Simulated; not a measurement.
# C2H4S: one molecule under many settings

Aim: run C2H4S under a spread of inputs, and see what each costs and gives.

Computed with an electronic-structure code, Gaussian basis. Level: the settings change from run to run.

1 further run of the same task is left out (it didn't finish).

## Step 1: The molecule

The structure was relaxed beforehand with PBE0-D4 in a triple-zeta def2 set.

7 atoms, charge 0, spin multiplicity 1.

Atoms are counted from 1 here; the program's logs count them from 0.

Bond lengths: C1–C2 1.482 Å, C1–H4 1.096 Å, C1–H5 1.096 Å, C1–H6 1.089 Å, C2–S3 1.608 Å, C2–H7 1.094 Å. Angles: C2–C1–H4 109.7°, C2–C1–H5 109.7°, C2–C1–H6 111.8°, H4–C1–H5 106.0°, H4–C1–H6 109.7°, H5–C1–H6 109.7°, C1–C2–S3 126.2°, C1–C2–H7 114.7°, S3–C2–H7 119.0°.

## Step 2: B97/aug-cc-pVTZ

This run has charge -1, multiplicity 2, restricted open-shell orbitals, relativity set to none.

Input file in.yaml:

```yaml
crystal:
  periodic: [false, false, false]
  atoms:
    - {symbol: C, position_ang: [-0.553085, 0.336502, -0.143004]}
    - {symbol: C, position_ang: [0.690040, -0.437229, 0.088861]}
    - {symbol: S, position_ang: [1.378869, -0.725134, 1.513381]}
    - {symbol: H, position_ang: [-1.288809, -0.291725, -0.658555]}
    - {symbol: H, position_ang: [-0.345838, 1.175277, -0.817733]}
    - {symbol: H, position_ang: [-0.976669, 0.709802, 0.788084]}
    - {symbol: H, position_ang: [1.156593, -0.835393, -0.816734]}
basis:
  gaussian: {orbitals: aug-cc-pVTZ}
total_charge: -1
magnetization: {spin_polarized: false, initial_magnetization: 1}
hamiltonian: {xc: {name: B97}, pseudopotentials: {relativity: none}}
output: {forces: true}
```

The run is started by

```console
$ dft run in.yaml --threads 4 --pin off --events-out ev --progress --plain --max-ram 10444MiB
```

What it wrote (excerpt; [...] marks lines left out):

```text
Functional definition: B97
  name "B97"
  cite "Becke, J. Chem. Phys. 107, 8554 (1997) doi:10.1063/1.475007"
[...]
      + integral(e_c_pw_opposite_spin*poly(b97_u_opposite, cos0, cos1, cos2))
996 factors; their error is unknown
[...]
mean field -12973.15674733 eV, -476.7547169427 hartree, gradient 3.9e-6 eV, S^2 0.750000; 12 other end points of the search recorded, 0 dependent functions left out
[...]
reference -12973.15680427 eV, -476.7547190353 hartree; 17, 16 occupied and 217, 218 virtual orbitals, 996 factors
Total energy: -12973.15680427 eV, -476.7547190353 hartree
Atom 0 at    -0.553085     0.336502    -0.143004 Å, force     0.021803    -0.243397    -0.225592 eV/Å
Atom 1 at     0.690040    -0.437229     0.088861 Å, force    -0.824903     0.042709    -2.412385 eV/Å
Atom 2 at     1.378869    -0.725134     1.513381 Å, force     1.389937    -0.512848     2.899178 eV/Å
Atom 3 at    -1.288809    -0.291725    -0.658555 Å, force    -0.324150     0.073667    -0.014639 eV/Å
Atom 4 at    -0.345838     1.175277    -0.817733 Å, force    -0.172881     0.510467    -0.215057 eV/Å
Atom 5 at    -0.976669     0.709802     0.788084 Å, force    -0.068685     0.053784     0.079443 eV/Å
Atom 6 at     1.156593    -0.835393    -0.816734 Å, force    -0.021121     0.075619    -0.110948 eV/Å
Dipole moment:    -0.272520    -0.461933    -0.047190 e Å
```

It took 78 s on 4 threads of Arm Neoverse V1, shared host; peak memory 1.1 GiB.

Largest force 3.256 eV/Å.

## Step 3: PBEsol/cc-pVDZ

Set apart from the defaults: high accuracy, the search for lower states set to off.

Edit in.yaml of step 2 so:

```diff
@@ -11,6 +11,5 @@
 basis:
-  gaussian: {orbitals: aug-cc-pVTZ}
-total_charge: -1
-magnetization: {spin_polarized: false, initial_magnetization: 1}
-hamiltonian: {xc: {name: B97}, pseudopotentials: {relativity: none}}
-output: {forces: true}
+  gaussian: {orbitals: cc-pVDZ}
+hamiltonian: {xc: {name: PBEsol}}
+accuracy: high
+scf: {lower_state_search: off}
```

Launched as before.

What it wrote (excerpt; [...] marks lines left out):

```text
Functional definition: PBEsol
  name "PBEsol"
  cite "Perdew et al., Phys. Rev. Lett. 100, 136406 (2008) doi:10.1103/PhysRevLett.100.136406"
  cite "Perdew, Burke & Ernzerhof, Phys. Rev. Lett. 77, 3865 (1996) doi:10.1103/PhysRevLett.77.3865"
  parent pbesol
[...]
1553 factors; integrals over basis functions are off by at most 4.1e-9 eV
[...]
mean field -12939.67748132 eV, -475.5243766100 hartree, gradient 5.1e-8 eV, S^2 0.000000; 0 other end points of the search recorded, 0 dependent functions left out
reference -12939.67748404 eV, -475.5243767102 hartree; 16, 16 occupied and 50, 50 virtual orbitals, 1553 factors
Total energy: -12939.67748404 eV, -475.5243767102 hartree
Checks for a lower state left out: stability, starts, cluster_reference, orbital_swaps, neighbouring_geometries, increment
```

It took 0.85 s on 4 threads of Arm Neoverse V1, shared host.

## Step 4: BLYP/def2-TZVP

Set apart from the defaults: charge +1, multiplicity 2, D4 dispersion.

Edit in.yaml of step 3 so:

```diff
@@ -11,5 +11,5 @@
 basis:
-  gaussian: {orbitals: cc-pVDZ}
-hamiltonian: {xc: {name: PBEsol}}
-accuracy: high
-scf: {lower_state_search: off}
+  gaussian: {orbitals: def2-TZVP}
+total_charge: 1
+magnetization: {spin_polarized: true, initial_magnetization: 1}
+hamiltonian: {xc: {name: BLYP}, dispersion: d4}
```

Launched as before.

What it wrote:

```text
Functional definition: BLYP
  name "BLYP"
  cite "Becke, Phys. Rev. A 38, 3098 (1988) doi:10.1103/PhysRevA.38.3098"
  cite "Lee, Yang & Parr, Phys. Rev. B 37, 785 (1988) doi:10.1103/PhysRevB.37.785"
  parameter beta = 0.0042
  parameter a = 0.04918
  parameter b = 0.132
  parameter c = 0.2533
  parameter d = 0.349
  exchange = b88_x(beta = beta)
  correlation = lyp_c(a = a, b = b, c = c, d = d)
797 factors; their error is unknown
mean field evaluation 1: about -12934.3484 eV, gradient 8.0e1 eV
mean field evaluation 2: about -12805.5682 eV, gradient 1.5e2 eV
mean field evaluation 4: about -12964.0260 eV, gradient 1.5e1 eV
mean field evaluation 8: about -12965.4112 eV, gradient 9.8e-2 eV
mean field evaluation 16: about -12965.3879 eV, gradient 2.8e-4 eV
mean field -12965.38793327 eV, -476.4692182922 hartree, gradient 2.0e-5 eV, S^2 0.755690; 0 other end points of the search recorded, 0 dependent functions left out
reference -12965.38822744 eV, -476.4692291026 hartree; 16, 15 occupied and 107, 108 virtual orbitals, 797 factors
Total energy: -12965.59115303 eV, -476.4766864804 hartree
```

Wall time 1.1 s (4 threads of Arm Neoverse V1, shared host).

⟨S²⟩ 0.756.

## Step 5: revPBE/cc-pVTZ

Options: multiplicity 3.

Edit in.yaml of step 4 so:

```diff
@@ -11,5 +11,5 @@
 basis:
-  gaussian: {orbitals: def2-TZVP}
-total_charge: 1
-magnetization: {spin_polarized: true, initial_magnetization: 1}
-hamiltonian: {xc: {name: BLYP}, dispersion: d4}
+  gaussian: {orbitals: cc-pVTZ}
+magnetization: {spin_polarized: true, initial_magnetization: 2}
+hamiltonian: {xc: {name: revPBE}}
+output: {forces: true}
```

The command is unchanged.

What it wrote (excerpt; [...] marks lines left out):

```text
Functional definition: revPBE
  name "revPBE"
  cite "Zhang & Yang, Phys. Rev. Lett. 80, 890 (1998) doi:10.1103/PhysRevLett.80.890"
  cite "Perdew, Burke & Ernzerhof, Phys. Rev. Lett. 77, 3865 (1996) doi:10.1103/PhysRevLett.77.3865"
[...]
836 factors; their error is unknown
[...]
mean field -12970.59060077 eV, -476.6604127963 hartree, gradient 4.1e-5 eV, S^2 2.005385; 0 other end points of the search recorded, 0 dependent functions left out
[...]
reference -12970.59064169 eV, -476.6604143000 hartree; 17, 15 occupied and 133, 135 virtual orbitals, 836 factors
Total energy: -12970.59064169 eV, -476.6604143000 hartree
Atom 0 at    -0.553085     0.336502    -0.143004 Å, force    -0.288390     0.162744    -0.213302 eV/Å
Atom 1 at     0.690040    -0.437229     0.088861 Å, force    -0.672257     0.135708    -2.722560 eV/Å
Atom 2 at     1.378869    -0.725134     1.513381 Å, force     1.384601    -0.587969     2.778316 eV/Å
Atom 3 at    -1.288809    -0.291725    -0.658555 Å, force    -0.357489    -0.087749     0.004802 eV/Å
Atom 4 at    -0.345838     1.175277    -0.817733 Å, force    -0.071172     0.358928    -0.043696 eV/Å
Atom 5 at    -0.976669     0.709802     0.788084 Å, force    -0.231118     0.164358     0.145573 eV/Å
Atom 6 at     1.156593    -0.835393    -0.816734 Å, force     0.235826    -0.146021     0.050867 eV/Å
Dipole moment:    -0.118101     0.056097    -0.182453 e Å
```

Run time: 1.4 s. Hardware: 4 threads of Arm Neoverse V1, shared host.

Largest force 3.159 eV/Å, dipole 1.08 D, ⟨S²⟩ 2.005.

## Step 6: revPBE/6-31++G**

Options: charge -1, multiplicity 2.

Edit in.yaml of step 5 so:

```diff
@@ -11,4 +11,5 @@
 basis:
-  gaussian: {orbitals: cc-pVTZ}
-magnetization: {spin_polarized: true, initial_magnetization: 2}
+  gaussian: {orbitals: "6-31++G**"}
+total_charge: -1
+magnetization: {spin_polarized: true, initial_magnetization: 1}
 hamiltonian: {xc: {name: revPBE}}
```

The command is unchanged.

What it wrote (excerpt; [...] marks lines left out):

```text
Functional definition: revPBE
  name "revPBE"
  cite "Zhang & Yang, Phys. Rev. Lett. 80, 890 (1998) doi:10.1103/PhysRevLett.80.890"
  cite "Perdew, Burke & Ernzerhof, Phys. Rev. Lett. 77, 3865 (1996) doi:10.1103/PhysRevLett.77.3865"
[...]
879 factors; their error is unknown
[...]
mean field -12971.27759928 eV, -476.6856595257 hartree, gradient 1.8e-5 eV, S^2 0.752973; 8 other end points of the search recorded, 0 dependent functions left out
[...]
reference -12971.27765563 eV, -476.6856615965 hartree; 17, 16 occupied and 68, 69 virtual orbitals, 879 factors
Total energy: -12971.27765563 eV, -476.6856615965 hartree
Atom 0 at    -0.553085     0.336502    -0.143004 Å, force     0.025154    -0.399498    -0.196797 eV/Å
Atom 1 at     0.690040    -0.437229     0.088861 Å, force    -1.073894     0.069761    -2.515099 eV/Å
Atom 2 at     1.378869    -0.725134     1.513381 Å, force     1.716109    -0.624299     3.453046 eV/Å
Atom 3 at    -1.288809    -0.291725    -0.658555 Å, force    -0.508023    -0.076903    -0.166031 eV/Å
Atom 4 at    -0.345838     1.175277    -0.817733 Å, force    -0.115499     0.875154    -0.490872 eV/Å
Atom 5 at    -0.976669     0.709802     0.788084 Å, force    -0.209883     0.199941     0.372591 eV/Å
Atom 6 at     1.156593    -0.835393    -0.816734 Å, force     0.166037    -0.044156    -0.456838 eV/Å
Dipole moment:    -0.257071    -0.332344    -0.121388 e Å
```

Wall time 3.3 s (4 threads of Arm Neoverse V1, shared host).

Largest force 3.906 eV/Å, ⟨S²⟩ 0.753.

## Step 7: CAM-B3LYP/def2-SVP

Set apart from the defaults: a grid of angular degree 11, a point charge of 0.50 e beside it, high accuracy.

Edit in.yaml of step 6 so:

```diff
@@ -11,6 +11,5 @@
 basis:
-  gaussian: {orbitals: "6-31++G**"}
-total_charge: -1
-magnetization: {spin_polarized: true, initial_magnetization: 1}
-hamiltonian: {xc: {name: revPBE}}
+  gaussian: {orbitals: def2-SVP, final_grid: {core_spheres: 5, valence_spheres: 4, degree: 11}, point_charges: [{charge: 0.50, position_ang: [4.913, 0.312, 0.831]}]}
+hamiltonian: {xc: {name: CAM-B3LYP}}
+accuracy: high
 output: {forces: true}
```

The command is unchanged.

What it wrote (excerpt; [...] marks lines left out):

```text
Functional definition: CAM-B3LYP
  name "CAM-B3LYP"
  cite "Yanai, Tew & Handy, Chem. Phys. Lett. 393, 51 (2004) doi:10.1016/j.cplett.2004.06.011"
  cite "Iikura, Tsuneda, Yanai & Hirao, J. Chem. Phys. 115, 3540 (2001) doi:10.1063/1.1383587"
  cite "Becke, Phys. Rev. A 38, 3098 (1988) doi:10.1103/PhysRevA.38.3098"
  cite "Lee, Yang & Parr, Phys. Rev. B 37, 785 (1988) doi:10.1103/PhysRevB.37.785"
  cite "Vosko, Wilk & Nusair, Can. J. Phys. 58, 1200 (1980) doi:10.1139/p80-159"
[...]
  # Exact exchange under (alpha + beta erf(omega r))/r, Becke's under what is left of 1/r.
[...]
1518 factors; integrals over basis functions are off by at most 3.5e-9 eV
313 factors; integrals over basis functions are off by at most 2.2e-9 eV
[...]
mean field -12967.95892217 eV, -476.5637003914 hartree, gradient 2.4e-8 eV, S^2 0.000000; 0 other end points of the search recorded, 0 dependent functions left out
[...]
reference -12967.95893030 eV, -476.5637006903 hartree; 16, 16 occupied and 50, 50 virtual orbitals, 1518 factors
Total energy: -12967.95893030 eV, -476.5637006903 hartree
Atom 0 at    -0.553085     0.336502    -0.143004 Å, force     0.239402    -0.223899     0.024110 eV/Å
Atom 1 at     0.690040    -0.437229     0.088861 Å, force    -0.199444     0.194306     0.054895 eV/Å
Atom 2 at     1.378869    -0.725134     1.513381 Å, force     0.237998    -0.019443     0.166868 eV/Å
Atom 3 at    -1.288809    -0.291725    -0.658555 Å, force    -0.220452    -0.132716    -0.125557 eV/Å
Atom 4 at    -0.345838     1.175277    -0.817733 Å, force     0.022445     0.228940    -0.170290 eV/Å
Atom 5 at    -0.976669     0.709802     0.788084 Å, force    -0.177416     0.137587     0.262315 eV/Å
Atom 6 at     1.156593    -0.835393    -0.816734 Å, force     0.168003    -0.137575    -0.245842 eV/Å
Dipole moment:    -0.372997     0.126682    -0.438889 e Å
```

Run time: 0.85 s. Hardware: 4 threads of Arm Neoverse V1, shared host.

Largest force 0.345 eV/Å, dipole 2.83 D.

## Step 8: PBEsol/cc-pVTZ-DK

Set apart from the defaults: coordinates scaled by 1.12.

Input file in.yaml:

```yaml
crystal:
  periodic: [false, false, false]
  atoms:
    - {symbol: C, position_ang: [-0.619456, 0.376882, -0.160164]}
    - {symbol: C, position_ang: [0.772845, -0.489696, 0.099524]}
    - {symbol: S, position_ang: [1.544333, -0.812150, 1.694986]}
    - {symbol: H, position_ang: [-1.443466, -0.326732, -0.737582]}
    - {symbol: H, position_ang: [-0.387339, 1.316311, -0.915861]}
    - {symbol: H, position_ang: [-1.093869, 0.794978, 0.882654]}
    - {symbol: H, position_ang: [1.295384, -0.935640, -0.914742]}
basis:
  gaussian: {orbitals: cc-pVTZ-DK}
hamiltonian: {xc: {name: PBEsol}}
output: {forces: true}
```

Same command.

What it wrote (excerpt; [...] marks lines left out):

```text
Functional definition: PBEsol
  name "PBEsol"
  cite "Perdew et al., Phys. Rev. Lett. 100, 136406 (2008) doi:10.1103/PhysRevLett.100.136406"
  cite "Perdew, Burke & Ernzerhof, Phys. Rev. Lett. 77, 3865 (1996) doi:10.1103/PhysRevLett.77.3865"
  parent pbesol
[...]
840 factors; their error is unknown
[...]
mean field -12969.54343780 eV, -476.6219302668 hartree, gradient 2.1e-5 eV, S^2 0.000000; 0 other end points of the search recorded, 0 dependent functions left out
[...]
reference -12969.54347167 eV, -476.6219315117 hartree; 16, 16 occupied and 134, 134 virtual orbitals, 840 factors
Total energy: -12969.54347167 eV, -476.6219315117 hartree
Relativity: scalar
Atom 0 at    -0.619456     0.376882    -0.160164 Å, force     0.357622    -0.223192     0.055745 eV/Å
Atom 1 at     0.772845    -0.489696     0.099524 Å, force     0.225895    -0.017182     1.177453 eV/Å
Atom 2 at     1.544333    -0.812150     1.694986 Å, force    -2.143468     0.917726    -4.231570 eV/Å
Atom 3 at    -1.443466    -0.326732    -0.737582 Å, force     1.945333     1.508936     1.322738 eV/Å
Atom 4 at    -0.387339     1.316311    -0.915861 Å, force    -0.414971    -2.162371     1.721108 eV/Å
Atom 5 at    -1.093869     0.794978     0.882654 Å, force     1.214968    -1.041062    -2.397555 eV/Å
Atom 6 at     1.295384    -0.935640    -0.914742 Å, force    -1.185379     1.017146     2.352081 eV/Å
Dipole moment:    -0.297908     0.144839    -0.429247 e Å
```

Wall time 1 s (4 threads of Arm Neoverse V1, shared host).

Largest force 4.831 eV/Å, dipole 2.60 D.

## Step 9: B2GP-PLYP/cc-pVDZ

This run has the search for lower states set to light.

Input file in.yaml:

```yaml
crystal:
  periodic: [false, false, false]
  atoms:
    - {symbol: C, position_ang: [-0.553085, 0.336502, -0.143004]}
    - {symbol: C, position_ang: [0.690040, -0.437229, 0.088861]}
    - {symbol: S, position_ang: [1.378869, -0.725134, 1.513381]}
    - {symbol: H, position_ang: [-1.288809, -0.291725, -0.658555]}
    - {symbol: H, position_ang: [-0.345838, 1.175277, -0.817733]}
    - {symbol: H, position_ang: [-0.976669, 0.709802, 0.788084]}
    - {symbol: H, position_ang: [1.156593, -0.835393, -0.816734]}
basis:
  gaussian: {orbitals: cc-pVDZ}
hamiltonian: {xc: {name: B2GP-PLYP}}
scf: {lower_state_search: light}
output: {forces: true}
```

The command is unchanged.

What it wrote (excerpt; [...] marks lines left out):

```text
Functional definition: B2GP-PLYP
  name "B2GP-PLYP"
  cite "Karton, Tarnopolsky, Lamère, Schatz & Martin, J. Phys. Chem. A 112, 12868 (2008) doi:10.1021/jp801805p"
  cite "Becke, Phys. Rev. A 38, 3098 (1988) doi:10.1103/PhysRevA.38.3098"
  cite "Lee, Yang & Parr, Phys. Rev. B 37, 785 (1988) doi:10.1103/PhysRevB.37.785"
[...]
626 factors; integrals over basis functions are off by at most 1.0e-3 eV
[...]
mean field -12961.22017392 eV, -476.3160559611 hartree, gradient 9.1e-6 eV, S^2 0.000000; 0 other end points of the search recorded, 0 dependent functions left out
7 core orbitals not correlated: weight in the atoms' cores, before any rotation towards them, 1.000 or more for the frozen orbitals, at most 0.000 for the correlated occupied ones
reference -12961.22027172 eV, -476.3160595549 hartree; 9, 9 occupied and 50, 50 virtual orbitals, 626 factors
second order -13.00071117 eV of doubles, -0.00000000 eV of singles
[...]
Total energy: -12965.90052774 eV, -476.4880557913 hartree
Atom 0 at    -0.553085     0.336502    -0.143004 Å, force    -0.167391     0.096407    -0.105555 eV/Å
Atom 1 at     0.690040    -0.437229     0.088861 Å, force    -0.101509     0.013981    -0.469720 eV/Å
Atom 2 at     1.378869    -0.725134     1.513381 Å, force     0.388537    -0.162110     0.806599 eV/Å
Atom 3 at    -1.288809    -0.291725    -0.658555 Å, force    -0.156805    -0.127956    -0.088341 eV/Å
Atom 4 at    -0.345838     1.175277    -0.817733 Å, force     0.040444     0.179917    -0.121730 eV/Å
Atom 5 at    -0.976669     0.709802     0.788084 Å, force    -0.099853     0.087738     0.216700 eV/Å
Atom 6 at     1.156593    -0.835393    -0.816734 Å, force     0.096576    -0.087978    -0.237952 eV/Å
Dipole moment:    -0.252364     0.119819    -0.390116 e Å
```

Wall time 1.3 s (4 threads of Arm Neoverse V1, shared host).

Largest force 0.910 eV/Å, dipole 2.30 D.

## Step 10: revPBE/aug-cc-pVDZ

Edit in.yaml of step 9 so:

```diff
@@ -11,5 +11,4 @@
 basis:
-  gaussian: {orbitals: cc-pVDZ}
-hamiltonian: {xc: {name: B2GP-PLYP}}
-scf: {lower_state_search: light}
+  gaussian: {orbitals: aug-cc-pVDZ}
+hamiltonian: {xc: {name: revPBE}}
 output: {forces: true}
```

Same command.

What it wrote (excerpt; [...] marks lines left out):

```text
Functional definition: revPBE
  name "revPBE"
  cite "Zhang & Yang, Phys. Rev. Lett. 80, 890 (1998) doi:10.1103/PhysRevLett.80.890"
  cite "Perdew, Burke & Ernzerhof, Phys. Rev. Lett. 77, 3865 (1996) doi:10.1103/PhysRevLett.77.3865"
[...]
1058 factors; their error is unknown
[...]
mean field -12971.80240859 eV, -476.7049459123 hartree, gradient 3.7e-5 eV, S^2 0.000000; 0 other end points of the search recorded, 0 dependent functions left out
[...]
reference -12971.80249971 eV, -476.7049492608 hartree; 16, 16 occupied and 93, 93 virtual orbitals, 1058 factors
Total energy: -12971.80249971 eV, -476.7049492608 hartree
Atom 0 at    -0.553085     0.336502    -0.143004 Å, force    -0.079986     0.053615     0.018756 eV/Å
Atom 1 at     0.690040    -0.437229     0.088861 Å, force    -0.382420     0.165091    -0.740739 eV/Å
Atom 2 at     1.378869    -0.725134     1.513381 Å, force     0.699744    -0.303006     1.350568 eV/Å
Atom 3 at    -1.288809    -0.291725    -0.658555 Å, force    -0.331578    -0.254382    -0.251881 eV/Å
Atom 4 at    -0.345838     1.175277    -0.817733 Å, force     0.065131     0.363699    -0.318932 eV/Å
Atom 5 at    -0.976669     0.709802     0.788084 Å, force    -0.204881     0.175476     0.403085 eV/Å
Atom 6 at     1.156593    -0.835393    -0.816734 Å, force     0.233990    -0.200492    -0.460856 eV/Å
Dipole moment:    -0.285449     0.138072    -0.417809 e Å
```

Run time: 0.9 s. Hardware: 4 threads of Arm Neoverse V1, shared host.

Largest force 1.551 eV/Å, dipole 2.52 D.

## Step 11: The runs in one table

```
             level  charge  multiplicity               geometry  functions  energy (eV)    time
   B97/aug-cc-pVTZ      -1             2                relaxed        234   -12973.157    78 s
    PBEsol/cc-pVDZ       0             1                relaxed         66   -12939.677  0.85 s
    BLYP/def2-TZVP       1             2                relaxed        123   -12965.591   1.1 s
    revPBE/cc-pVTZ       0             3                relaxed        150   -12970.591   1.4 s
  revPBE/6-31++G**      -1             2                relaxed         85   -12971.278   3.3 s
CAM-B3LYP/def2-SVP       0             1  relaxed, point charge         66   -12967.959  0.85 s
 PBEsol/cc-pVTZ-DK       0             1                 scaled        150   -12969.543     1 s
 B2GP-PLYP/cc-pVDZ       0             1                relaxed         66   -12965.901   1.3 s
revPBE/aug-cc-pVDZ       0             1                relaxed        109   -12971.802   0.9 s
```

## Step 12: What came out

```
                                         quantity                   value
                                             runs                       9
                                         quickest  PBEsol/cc-pVDZ, 0.85 s
                                          slowest   B97/aug-cc-pVTZ, 78 s
spread of total energies, same state and geometry                 32.1 eV
                  dipole, same state and geometry          2.30 to 2.52 D
```

What this shows: B97/aug-cc-pVTZ took 91 times as long as PBEsol/cc-pVDZ. The jobs differ in tasks and options as well as level. The totals spread over 32 eV; they can't be compared across methods or bases. At the PBE0-D4/def2-TZVP geometry and in the same state, runs without warnings or point charges leave forces up to 1.55 eV/Å (revPBE/aug-cc-pVDZ), against 4.8 eV/Å where the atoms were moved.
